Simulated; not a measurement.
CaGeO₃ in space group P-1 (No. 2; Pearson symbol aP30), DFT-r²SCAN with PAW potentials, all energies at zero smearing, with the estimated change up to a 700 eV cutoff added, with one set of potentials and settings (totals compare only within such a set). Cell of 30 atoms (6 Ca, 6 Ge, 18 O): -47010.978 eV.

| element | reference phase | E (eV/atom) |
|---|---|---|
| Ca | Fm-3m, 1 atoms in the cell | -1821.6752 |
| Ge | Fd-3m, 2 atoms in the cell | -4302.9041 |
| O | C2/m, 4 atoms in the cell, spin-polarised | -566.0281 |

Formation energy per atom, worked out: (-47010.978 − 6×(-1821.6752) − 6×(-4302.9041) − 18×(-566.0281))/30 = -2.500 eV/atom (-241 kJ per mol of atoms), at 0 K, without zero-point energy or fitted corrections.

Measured, for comparison: ΔH_f (eV/atom) -2.66 [room temperature; 298 K; as given in Amanda Wang, Ryan Kingsbury, Matthew McDermott et al., Scientific Reports (2021), doi:10.1038/s41598-021-94550-5] against -2.50. The calculation is for a static lattice.

The workflow started from a Materials Project entry (that database holds measured and hypothetical structures alike); the Crystallography Open Database files this formula in space group No. 2, but the cells were not matched. Its standing as an ambient phase is unchecked. The cell was relaxed with r²SCAN under the symmetry of its start; its stability against distortions is not shown here. The references are the lowest solids computed at this level, not always the standard phases (solids in place of the gases).

Potentials: the later of the program's two PAW sets.
